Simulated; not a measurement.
# PH+ (doublet): the correlation ladder at distance P1–H2 = 1.122 Å, cc-pVTZ, part 2 of 2

Gaussian basis; cc-pVTZ, core rule «outside noble gas», up to 5 orbitals frozen.

## Step 9: CASSCF and MRCISD+Q, 3 electrons in 3 orbitals

Contents of in.yaml:

```yaml
crystal:
  periodic: [false, false, false]
  atoms:
    - {symbol: P, position_ang: [0.000000, 0.000000, 0.000000]}
    - {symbol: H, position_ang: [0.000000, 0.000000, 1.122000]}
basis:
  gaussian: {orbitals: cc-pVTZ}
total_charge: 1
magnetization: {spin_polarized: false, initial_magnetization: 1}
correlation: {method: fic_mrcisd_q, electrons: outside_noble_gas, active_space: {window: {electrons: 3, orbitals: 3}}}
```

Command:

```bash
dft run in.yaml --threads 1 --pin off --events-out ev --progress --plain --max-ram 2393MiB
```

Output, cut to the lines that bear on the results:

```text
Functional definition: HF
  name "HF"
  cite "Fock, Z. Phys. 61, 126 (1930) doi:10.1007/BF01340294"
  parent pbe
[...]
267 factors; integrals over basis functions are off by at most 1.0e-3 eV
[...]
mean field -9275.76701526 eV, -340.8781504703 hartree, gradient 3.6e-6 eV, S^2 0.750000; 2 other end points of the search recorded, 0 dependent functions left out
reference -9275.76701526 eV, -340.8781504703 hartree; 8, 7 occupied and 40, 41 virtual orbitals, 267 factors
state -9276.35463079 eV, -340.8997449427 hartree
contracted CI cycle   1: correlation 0.00000000 eV, 0.0000000000 hartree, residual 1.40e1 eV
contracted CI cycle   2: correlation -2.51009757 eV, -0.0922443841 hartree, residual 2.60e0 eV
contracted CI cycle   3: correlation -2.62103097 eV, -0.0963211117 hartree, residual 7.13e-1 eV
contracted CI cycle   4: correlation -2.62989591 eV, -0.0966468920 hartree, residual 2.13e-1 eV
contracted CI cycle   5: correlation -2.63053613 eV, -0.0966704197 hartree, residual 5.47e-2 eV
contracted CI cycle   6: correlation -2.63058383 eV, -0.0966721726 hartree, residual 1.62e-2 eV
contracted CI cycle   7: correlation -2.63058832 eV, -0.0966723377 hartree, residual 5.50e-3 eV
contracted CI cycle   8: correlation -2.63058887 eV, -0.0966723580 hartree, residual 2.09e-3 eV
contracted CI cycle   9: correlation -2.63058895 eV, -0.0966723610 hartree, residual 7.60e-4 eV
state -9276.35463079 eV, -340.8997449427 hartree; corrected -9279.12087940 eV, -341.0014027037 hartree
Total energy: -9279.12087940 eV, -341.0014027037 hartree
```

Run time: 0.84 s. Hardware: 1 thread of Arm Neoverse V1, shared host.

From the report: 5 determinants; active occupations 1.93, 1.00, 0.07.

## Step 10: CASSCF and NEVPT2, 3 electrons in 3 orbitals

in.yaml: that of step 9 with these lines changed.

```diff
@@ -9,2 +9,2 @@
 magnetization: {spin_polarized: false, initial_magnetization: 1}
-correlation: {method: fic_mrcisd_q, electrons: outside_noble_gas, active_space: {window: {electrons: 3, orbitals: 3}}}
+correlation: {method: sc_nevpt2, electrons: outside_noble_gas, active_space: {window: {electrons: 3, orbitals: 3}}}
```

Launched as before.

Output:

```text
Functional definition: HF
  name "HF"
  cite "Fock, Z. Phys. 61, 126 (1930) doi:10.1007/BF01340294"
  parent pbe
  exchange = exact_x
  correlation = 0
267 factors; integrals over basis functions are off by at most 1.0e-3 eV
mean field evaluation 1: about -9275.5308 eV, gradient 8.1e0 eV
mean field evaluation 2: about -9275.5347 eV, gradient 8.2e0 eV
mean field evaluation 4: about -9275.7664 eV, gradient 3.0e-1 eV
mean field evaluation 8: about -9275.7670 eV, gradient 8.8e-4 eV
mean field evaluation 16: about -9275.7670 eV, gradient 1.8e-6 eV
mean field -9275.76701526 eV, -340.8781504703 hartree, gradient 3.6e-6 eV, S^2 0.750000; 2 other end points of the search recorded, 0 dependent functions left out
reference -9275.76701526 eV, -340.8781504703 hartree; 8, 7 occupied and 40, 41 virtual orbitals, 267 factors
state -9276.35463079 eV, -340.8997449427 hartree
state -9276.35463079 eV, -340.8997449427 hartree; corrected -9278.49009929 eV, -340.9782219623 hartree
Total energy: -9278.49009929 eV, -340.9782219623 hartree
```

It took 0.6 s on 1 thread of Arm Neoverse V1, shared host.

From the report: 5 determinants; active occupations 1.93, 1.00, 0.07.

## Step 11: CASSCF and MRCISD+Q, 5 electrons in 5 orbitals

Contents of in.yaml:

```yaml
crystal:
  periodic: [false, false, false]
  atoms:
    - {symbol: P, position_ang: [0.000000, 0.000000, 0.000000]}
    - {symbol: H, position_ang: [0.000000, 0.000000, 1.122000]}
basis:
  gaussian: {orbitals: cc-pVTZ}
total_charge: 1
magnetization: {spin_polarized: false, initial_magnetization: 1}
correlation: {method: fic_mrcisd_q, electrons: outside_noble_gas, active_space: {window: {electrons: 5, orbitals: 5}, shells: [{species: H, l: s, shell: 1}, {species: P, l: s, shell: 3}, {species: P, l: p, shell: 3}]}}
```

Launched as before.

Output, cut to the lines that bear on the results:

```text
Functional definition: HF
  name "HF"
  cite "Fock, Z. Phys. 61, 126 (1930) doi:10.1007/BF01340294"
  parent pbe
[...]
503 factors; integrals over basis functions are off by at most 2.6e-7 eV
[...]
mean field -9275.76702011 eV, -340.8781506482 hartree, gradient 3.0e-6 eV, S^2 0.750000; 2 other end points of the search recorded, 0 dependent functions left out
reference -9275.76702011 eV, -340.8781506482 hartree; 8, 7 occupied and 40, 41 virtual orbitals, 503 factors
state -9276.76718995 eV, -340.9149062119 hartree
contracted CI cycle   1: correlation 0.00000000 eV, 0.0000000000 hartree, residual 1.33e1 eV
contracted CI cycle   2: correlation -2.14986843 eV, -0.0790062075 hartree, residual 2.72e0 eV
contracted CI cycle   3: correlation -2.24654038 eV, -0.0825588361 hartree, residual 6.40e-1 eV
contracted CI cycle   4: correlation -2.25227049 eV, -0.0827694140 hartree, residual 1.62e-1 eV
contracted CI cycle   5: correlation -2.25260961 eV, -0.0827818764 hartree, residual 3.68e-2 eV
contracted CI cycle   6: correlation -2.25262943 eV, -0.0827826047 hartree, residual 9.20e-3 eV
contracted CI cycle   7: correlation -2.25263069 eV, -0.0827826510 hartree, residual 2.54e-3 eV
contracted CI cycle   8: correlation -2.25263079 eV, -0.0827826548 hartree, residual 7.40e-4 eV
state -9276.76718995 eV, -340.9149062119 hartree; corrected -9279.11372233 eV, -341.0011396863 hartree
Total energy: -9279.11372233 eV, -341.0011396863 hartree
Checks for a lower state left out: starts, orbital_swaps
```

Wall time 0.87 s (1 thread of Arm Neoverse V1, shared host).

From the report: 24 determinants; active occupations 2.00, 1.92, 1.00, 0.06, 0.02.

## Step 12: CASSCF and NEVPT2, 5 electrons in 5 orbitals

Contents of in.yaml:

```yaml
crystal:
  periodic: [false, false, false]
  atoms:
    - {symbol: P, position_ang: [0.000000, 0.000000, 0.000000]}
    - {symbol: H, position_ang: [0.000000, 0.000000, 1.122000]}
basis:
  gaussian: {orbitals: cc-pVTZ}
total_charge: 1
magnetization: {spin_polarized: false, initial_magnetization: 1}
correlation: {method: sc_nevpt2, electrons: outside_noble_gas, active_space: {window: {electrons: 5, orbitals: 5}, shells: [{species: H, l: s, shell: 1}, {species: P, l: s, shell: 3}, {species: P, l: p, shell: 3}]}}
```

Launched as before.

Output:

```text
Functional definition: HF
  name "HF"
  cite "Fock, Z. Phys. 61, 126 (1930) doi:10.1007/BF01340294"
  parent pbe
  exchange = exact_x
  correlation = 0
503 factors; integrals over basis functions are off by at most 2.6e-7 eV
mean field evaluation 1: about -9275.5334 eV, gradient 8.2e0 eV
mean field evaluation 2: about -9275.5351 eV, gradient 8.2e0 eV
mean field evaluation 4: about -9275.7664 eV, gradient 3.0e-1 eV
mean field evaluation 8: about -9275.7670 eV, gradient 8.3e-4 eV
mean field evaluation 16: about -9275.7670 eV, gradient 7.4e-7 eV
mean field -9275.76702011 eV, -340.8781506482 hartree, gradient 3.0e-6 eV, S^2 0.750000; 2 other end points of the search recorded, 0 dependent functions left out
reference -9275.76702011 eV, -340.8781506482 hartree; 8, 7 occupied and 40, 41 virtual orbitals, 503 factors
state -9276.76718995 eV, -340.9149062119 hartree
state -9276.76718995 eV, -340.9149062119 hartree; corrected -9278.46537553 eV, -340.9773133810 hartree
Total energy: -9278.46537553 eV, -340.9773133810 hartree
Checks for a lower state left out: starts, orbital_swaps
```

Run time: 0.51 s. Hardware: 1 thread of Arm Neoverse V1, shared host.

From the report: 24 determinants; active occupations 2.00, 1.92, 1.00, 0.06, 0.02.

## Step 13: Full CI

Contents of in.yaml:

```yaml
crystal:
  periodic: [false, false, false]
  atoms:
    - {symbol: P, position_ang: [0.000000, 0.000000, 0.000000]}
    - {symbol: H, position_ang: [0.000000, 0.000000, 1.122000]}
basis:
  gaussian: {orbitals: cc-pVTZ}
total_charge: 1
magnetization: {spin_polarized: false, initial_magnetization: 1}
correlation: {method: fci, electrons: outside_noble_gas}
```

The command is unchanged.

Output:

```text
Functional definition: HF
  name "HF"
  cite "Fock, Z. Phys. 61, 126 (1930) doi:10.1007/BF01340294"
  parent pbe
  exchange = exact_x
  correlation = 0
503 factors; integrals over basis functions are off by at most 2.6e-7 eV
mean field evaluation 1: about -9275.5334 eV, gradient 8.2e0 eV
mean field evaluation 2: about -9275.5351 eV, gradient 8.2e0 eV
mean field evaluation 4: about -9275.7664 eV, gradient 3.0e-1 eV
mean field evaluation 8: about -9275.7670 eV, gradient 8.3e-4 eV
mean field evaluation 16: about -9275.7670 eV, gradient 7.4e-7 eV
mean field -9275.76702011 eV, -340.8781506482 hartree, gradient 3.0e-6 eV, S^2 0.750000; 2 other end points of the search recorded, 0 dependent functions left out
mean field evaluation 32: about -9275.9127 eV, gradient 5.1e-1 eV
5 core orbitals not correlated: weight in the atoms' cores, before any rotation towards them, 1.000 or more for the frozen orbitals, at most 0.000 for the correlated occupied ones
reference -9275.76702011 eV, -340.8781506482 hartree; 3, 2 occupied and 40, 41 virtual orbitals, 503 factors
state -9279.11210779 eV, -341.0010803531 hartree
Total energy: -9279.11210779 eV, -341.0010803531 hartree
```

Run time: 38 s. Hardware: 1 thread of Arm Neoverse V1, shared host; peak memory 0.42 GiB.

From the report: 2,785,730 determinants, symmetry B1.

## Step 14: Natural occupations

Natural occupations of the FCI state about the gap (report; correlated orbitals 1 to 10): 1.962, 1.905, 0.985, 0.059, 0.024, 0.014, 0.011, 0.010, 0.009, 0.005. The count of effectively unpaired electrons, Σ n²(2 − n)², is 1.06; a single determinant of this spin has 1.

## Step 15: All levels against the top one

The yardstick is full CI for this spin, exact in this basis with these frozen cores. Rows without a time come out of other runs: HF, MP2 and CCSD of CCSD(T), CCSDT of CCSDT(Q), CASSCF and MRCISD of the multireference runs. The times of RCCSD(T), UCCSD(T) include forces.

Differences are taken before rounding.

```
          method  energy from the lowest RHF (meV)  from FCI (meV)    time
             RHF                               0.0         +3345.1        
             UHF                            -154.8         +3190.2  0.51 s
            RMP2                           -2586.6          +758.5        
            UMP2                           -2566.4          +778.7        
            CISD                           -3162.9          +182.2  0.75 s
           RCCSD                           -3243.6          +101.5        
           UCCSD                           -3249.5           +95.6        
        RCCSD(T)                           -3324.5           +20.6   1.5 s
        UCCSD(T)                           -3325.4           +19.7   2.5 s
         BCCD(T)                           -3324.1           +21.0     1 s
          RCCSDT                           -3343.4            +1.7        
          UCCSDT                           -3344.4            +0.7        
       RCCSDT(Q)                           -3345.0             0.0    10 s
       UCCSDT(Q)                           -3346.0            -0.9    11 s
     CASSCF pair                            -587.6         +2757.5        
     NEVPT2 pair                           -2723.1          +622.0   0.6 s
     MRCISD pair                           -3218.2          +126.9        
   MRCISD+Q pair                           -3353.9            -8.8  0.84 s
  CASSCF valence                           -1000.2         +2344.9        
  NEVPT2 valence                           -2698.4          +646.7  0.51 s
  MRCISD valence                           -3252.8           +92.3        
MRCISD+Q valence                           -3346.7            -1.6  0.87 s
             FCI                           -3345.1               0    38 s
```

Among the levels timed on like hardware and quicker than the yardstick, those that no quicker one beats, quickest first: NEVPT2 valence (0.51 s, +646.7 meV); NEVPT2 pair (0.6 s, +622.0 meV); CISD (0.75 s, +182.2 meV); MRCISD+Q pair (0.84 s, -8.8 meV); MRCISD+Q valence (0.87 s, -1.6 meV); RCCSDT(Q) (10 s, 0.0 meV).

## Step 16: Summary of results

The summary covers parts 1 to 2.

| quantity | value |
| --- | --- |
| FCI below the RHF energy | -3.3451 eV |
| RMP2 from FCI | +758.5 meV |
| UMP2 from FCI | +778.7 meV |
| RCCSD from FCI | +101.5 meV |
| RCCSD(T) from FCI | +20.6 meV |
| UCCSD(T) from FCI | +19.7 meV |
| RCCSDT(Q) from FCI | 0.0 meV |
| UCCSDT(Q) from FCI | -0.9 meV |
| NEVPT2 pair from FCI | +622.0 meV |
| MRCISD+Q pair from FCI | -8.8 meV |
| NEVPT2 valence from FCI | +646.7 meV |
| levels within 1 kcal/mol (43 meV) | RCCSD(T), UCCSD(T), BCCD(T), RCCSDT, UCCSDT, RCCSDT(Q), UCCSDT(Q), MRCISD+Q pair, MRCISD+Q valence |
| T1 diagnostic | 0.020 |
| effectively unpaired electrons | 1.06 |

What this shows: RCCSD(T) misses by +20.6 meV, 0.6 % of the correlation energy. MRCISD+Q pair falls below full CI: the +Q correction isn't variational, and the cores differ from full CI's. One determinant dominates. Of the multireference levels listed MRCISD+Q valence comes nearest in total energy (-1.6 meV), which doesn't show that its space is the better one. These misses are within one basis, not against nature; the frozen cores of restricted and unrestricted runs differ, which can shift their rows.

RCCSDT(Q) reaches 0.0 meV from the reference in 10 s, where FCI took 38 s; the quickest level in the cost chart, NEVPT2 valence, takes 0.51 s and misses by 646.7 meV.
